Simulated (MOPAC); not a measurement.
Input file for MOPAC: PM7 on CH4O (SMILES CO).

```
PM7 1SCF PRECISE CHARGE=0 THREADS=1
CH4O

C     -0.09390694 1    -0.33418614 1     4.40866402 1
O     -0.19421357 1     0.71228865 1     3.43694776 1
H      0.26024944 1     0.05404382 1     5.36591597 1
H      0.63465020 1    -1.04526383 1     4.02527475 1
H     -1.04934873 1    -0.84535936 1     4.54839251 1
H     -0.84373899 1     1.36170602 1     3.72500105 1
```

Output:

```
*******************************************************************************
 **                                                                           **
 **                              MOPAC v23.2.5                                **
 **                                                                           **
 *******************************************************************************
 ** MOPAC's Digital Object Identifier: https://doi.org/10.5281/zenodo.6511958 **
 **                                                                           **
 ** Please cite the open-source release paper for use of this MOPAC version:  **
 ** J. E. Moussa and J. J. P. Stewart (2026)                                  **
 ** MOPAC: An open-source semiempirical molecular orbital program             **
 ** J. Open Source Softw., 11(119), 8025, https://doi.org/10.21105/joss.08025 **
 *******************************************************************************

                              PM7 CALCULATION RESULTS

 *******************************************************************************
 *  PM7        - The PM7 Hamiltonian to be used
 *
 *
 *
 *                 CHARGE ON SYSTEM = 0
 *
 *
 *
 *  PRECISE    - TIGHTER CRITERIA TO BE USED
 *  1SCF       - DO 1 SCF AND THEN STOP
 *  THREADS=1  - MULTI-THREADING NOT USED
 *  T=         - A TIME OF 172800.0 SECONDS REQUESTED
 *  DUMP=N     - RESTART FILE WRITTEN EVERY 7200.0 SECONDS REQUESTED
 *******************************************************************************
PM7 1SCF PRECISE CHARGE=0 THREADS=1
 CH4O

   ATOM   CHEMICAL          X               Y               Z
  NUMBER   SYMBOL      (ANGSTROMS)     (ANGSTROMS)     (ANGSTROMS)

     1       C         -0.09390694  *  -0.33418614  *   4.40866402  *
     2       O         -0.19421357  *   0.71228865  *   3.43694776  *
     3       H          0.26024944  *   0.05404382  *   5.36591597  *
     4       H          0.63465020  *  -1.04526383  *   4.02527475  *
     5       H         -1.04934873  *  -0.84535936  *   4.54839251  *
     6       H         -0.84373899  *   1.36170602  *   3.72500105  *



          CARTESIAN COORDINATES

    NO.       ATOM           X           Y           Z

     1         C         -0.0939     -0.3342      4.4087
     2         O         -0.1942      0.7123      3.4369
     3         H          0.2602      0.0540      5.3659
     4         H          0.6347     -1.0453      4.0253
     5         H         -1.0493     -0.8454      4.5484
     6         H         -0.8437      1.3617      3.7250

 General Reference for PM7:
 "Optimization of Parameters for Semiempirical Methods VI: More Modifications to the
 NDDO Approximations and Re-optimization of Parameters", J. J. P. Stewart, J. Mol. Mod., 1:32, 19 (2013)
 https://link.springer.com/article/10.1007/s00894-012-1667-x

           Empirical Formula: C H4 O  =     6 atoms



      MOLECULAR POINT GROUP   :   Cs


      RHF CALCULATION, NO. OF DOUBLY OCCUPIED LEVELS = 7


 -------------------------------------------------------------------------------
 PM7 1SCF PRECISE CHARGE=0 THREADS=1
 CH4O



     1SCF WAS SPECIFIED, SO BFGS WAS NOT USED
     SCF FIELD WAS ACHIEVED


                              PM7 CALCULATION
                                                       MOPAC v23.2.5 Linux




          FINAL HEAT OF FORMATION =        -48.42435 KCAL/MOL =    -202.60750 KJ/MOL


          COSMO AREA              =         66.33 SQUARE ANGSTROMS
          COSMO VOLUME            =         47.20 CUBIC ANGSTROMS

          IONIZATION POTENTIAL    =         10.767460 EV
          HOMO LUMO ENERGIES (EV) =        -10.767  2.802
          NO. OF FILLED LEVELS    =          7
          MOLECULAR WEIGHT        =         32.0420         POINT GROUP:  Cs

          MOLECULAR DIMENSIONS (Angstroms)

            Atom       Atom       Distance
            H     6    H     4     2.84065
            O     2    H     5     1.84613
            H     3    O     2     1.55696


          SCF CALCULATIONS        =          1





   ATOM   CHEMICAL          X               Y               Z
  NUMBER   SYMBOL      (ANGSTROMS)     (ANGSTROMS)     (ANGSTROMS)

     1       C         -0.09390694  *  -0.33418614  *   4.40866402  *
     2       O         -0.19421357  *   0.71228865  *   3.43694776  *
     3       H          0.26024944  *   0.05404382  *   5.36591597  *
     4       H          0.63465020  *  -1.04526383  *   4.02527475  *
     5       H         -1.04934873  *  -0.84535936  *   4.54839251  *
     6       H         -0.84373899  *   1.36170602  *   3.72500105  *

                             CARTESIAN COORDINATES

   1    C       -0.093906940    -0.334186140     4.408664020
   2    O       -0.194213570     0.712288650     3.436947760
   3    H        0.260249440     0.054043820     5.365915970
   4    H        0.634650200    -1.045263830     4.025274750
   5    H       -1.049348730    -0.845359360     4.548392510
   6    H       -0.843738990     1.361706020     3.725001050


           Empirical Formula: C H4 O  =     6 atoms



      MOLECULAR POINT GROUP   :   Cs


                  EIGENVALUES
 -29.31925 -24.23962 -17.33704 -15.10362 -14.76091 -12.44606 -10.76746   2.80246
   5.30427   5.40101   5.90072   6.30768


              NET ATOMIC CHARGES AND DIPOLE CONTRIBUTIONS

  ATOM NO.   TYPE          CHARGE      No. of ELECS.   s-Pop       p-Pop
    1          C          -0.160899        4.1609     1.07389     3.08701
    2          O          -0.519389        6.5194     1.85175     4.66764
    3          H           0.117068        0.8829     0.88293
    4          H           0.143641        0.8564     0.85636
    5          H           0.116853        0.8831     0.88315
    6          H           0.302726        0.6973     0.69727
 DIPOLE           X         Y         Z       TOTAL
 POINT-CHG.    -0.675    -0.704     1.782     2.031
 HYBRID        -0.200     0.304    -0.023     0.365
 SUM           -0.875    -0.400     1.759     2.005


          ATOMIC ORBITAL ELECTRON POPULATIONS

     Atom    s        px        py        pz
    1  C   1.07389   1.13876   0.95583   0.99242
    2  O   1.85175   1.70329   1.45354   1.51082
    3  H   0.88293
    4  H   0.85636
    5  H   0.88315
    6  H   0.69727

 **********************
 *                    *
 * JOB ENDED NORMALLY *
 *                    *
 **********************




 == MOPAC DONE ==
```

The run finished.

Cost: around 0.020 core-seconds (rough).
